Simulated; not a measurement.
# AlH2+ (triplet): trial inputs and their diagnosis

3 inputs are run for AlH2+ (triplet) as typed; the log has to tell whether the result can be used and what must change.

Computed with an electronic-structure code, Gaussian basis. Level: the settings change from run to run.

24 further runs of the same task are left out: 5 for a known fault of the program, 7 that didn't finish, 12 set aside as unsound or not needed.

## Step 1: The system

The geometry is a PBE0/def2-TZVP stationary point (not a proven minimum).

3 atoms, charge 1, spin multiplicity 3.

Atoms are counted from 1 here; the program's logs count them from 0.

Bond lengths: Al1–H2 1.722 Å, Al1–H3 1.722 Å. Angles: H2–Al1–H3 63.0°.

## Step 2: Input 1

Contents of in.yaml:

```yaml
crystal:
  periodic: [false, false, false]
  atoms:
    - {symbol: Al, position_ang: [0.000000, 0.000000, -0.102095]}
    - {symbol: H, position_ang: [0.000000, 0.899579, 1.366496]}
    - {symbol: H, position_ang: [0.000000, -0.899579, 1.366496]}
basis:
  gaussian: {orbitals: def2-SVP}
total_charge: 1
correlation: {method: sc_nevpt2, electrons: all, active_space: {window: {electrons: 4, orbitals: 4}}}
magnetization: {spin_polarized: true, initial_magnetization: 2}
```

Run with:

```sh
dft run in.yaml --threads 1 --pin off --events-out ev --progress --plain --max-ram 2393MiB
```

The program printed:

```text
Error: invalid value for `correlation.active_space`: it starts from restricted Hartree–Fock orbitals; set hamiltonian.xc: hf without magnetization.spin_polarized
```

Wall time 0.03 s (1 thread of Arm Neoverse V1, shared host).

Diagnosis: The run was refused. An active space is asked on unrestricted orbitals. Cure: drop spin_polarized: true.

## Step 3: Input 2

Contents of in.yaml:

```yaml
crystal:
  periodic: [false, false, false]
  atoms:
    - {symbol: Al, position_ang: [0.000000, 0.000000, -0.102095]}
    - {symbol: H, position_ang: [0.000000, 0.899579, 1.366496]}
    - {symbol: H, position_ang: [0.000000, -0.899579, 1.366496]}
basis:
  gaussian: {orbitals: aug-cc-pVTZ}
total_charge: 1
magnetization: {spin_polarized: false, initial_magnetization: 2}
correlation: {method: sc_nevpt2, electrons: valence, active_space: {window: {electrons: 4, orbitals: 4}, states: [{multiplicity: 3, irrep: 12, weights: [1]}]}}
```

Same command.

The program printed:

```text
Functional definition: HF
  name "HF"
  cite "Fock, Z. Phys. 61, 126 (1930) doi:10.1007/BF01340294"
  parent pbe
  exchange = exact_x
  correlation = 0
1124 factors; integrals over basis functions are off by at most 1.4e-7 eV
mean field evaluation 1: about -6603.4355 eV, gradient 5.7e0 eV
mean field evaluation 2: about -6603.4380 eV, gradient 5.7e0 eV
mean field evaluation 4: about -6603.8330 eV, gradient 6.3e-1 eV
mean field evaluation 8: about -6603.8466 eV, gradient 1.0e-2 eV
mean field evaluation 16: about -6603.8408 eV, gradient 2.6e-1 eV
mean field -6603.84662378 eV, -242.6868871760 hartree, gradient 2.0e-6 eV, S^2 2.000000; 2 other end points of the search recorded, 0 dependent functions left out
reference -6603.84662378 eV, -242.6868871760 hartree; 8, 6 occupied and 88, 90 virtual orbitals, 1124 factors
Error: the irrep 12 is not accepted for these orbitals, which take A1, B1, B2, A2, or 1 to 4
```

Run time: 1.2 s. Hardware: 1 thread of Arm Neoverse V1, shared host.

Diagnosis: The run stopped with an error. The symmetry label isn't in the molecule's group. Cure: name an irrep that the log lists.

## Step 4: Input 3

Contents of in.yaml:

```yaml
crystal:
  periodic: [false, false, false]
  atoms:
    - {symbol: Al, position_ang: [0.000000, 0.000000, -0.102095]}
    - {symbol: H, position_ang: [0.000000, 0.899579, 1.366496]}
    - {symbol: H, position_ang: [0.000000, -0.899579, 1.366496]}
basis:
  gaussian: {orbitals: "6-31G*"}
total_charge: 1
magnetization: {spin_polarized: false, initial_magnetization: 2}
correlation: {method: sc_nevpt2, electrons: all}
accuracy: high
```

The command is unchanged.

The program printed:

```text
Error: this correlation method needs an active space: name one as the reference
```

Run time: 0.03 s. Hardware: 1 thread of Arm Neoverse V1, shared host.

What is wrong: The run was refused. This method needs an active space and has none. To mend it, add an active_space block.

## Step 5: Summary

| input | level | ended | cause | time |
| --- | --- | --- | --- | --- |
| 1 | NEVPT2(4,4)/def2-SVP | refused | an active space is asked on unrestricted orbitals | 0.03 s |
| 2 | NEVPT2(4,4)/aug-cc-pVTZ | stopped by an error | the symmetry label isn't in the molecule's group | 1.2 s |
| 3 | 'sc_nevpt2'/6-31G* | refused | this method needs an active space and has none | 0.03 s |

2 refused, 1 stopped by an error.
